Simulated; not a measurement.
For 2H WSe2, PBE (PAW) gives:

| Property | Value |
|---|---|
| equilibrium lattice constant a | 3.321 Å |
| c axis length | 15.107 Å |

**Question.** What does r²SCAN-D4 (plane waves, PAW) give for the same quantities?

**Answer.** 
- lattice constant a: 3.303 Å (falls by 0.5 %)
- lattice parameter c: 13.224 Å (falls by 12 %)

For comparison: lattice constant a 3.282 Å (measured, 300 K, not corrected to a static lattice; as tabulated in arXiv:1605.07067); lattice parameter c 12.96 Å (measured, 300 K, no zero-point or thermal correction; as tabulated in arXiv:1605.07067).

Changes are worked out from the printed values.

Unless a cell is named, each level is at its own relaxed cell (PBE 24.04, r²SCAN-D4 20.82 Å³/atom). PBE's energy is nearly flat along c, so its c is only rough: a fit of energy against volume has its minimum at 24.35 Å³/atom.

Levels without +SOC leave out spin–orbit coupling, which shifts energies and cells of such heavy elements.

Caveats: the cell comes from a level without a dispersion term, which matters for the spacing of layers, chains or molecules (PBE). The program's density-functional and Hartree–Fock values are scalar-relativistic unless marked +SOC, with PAW data made under PBE.
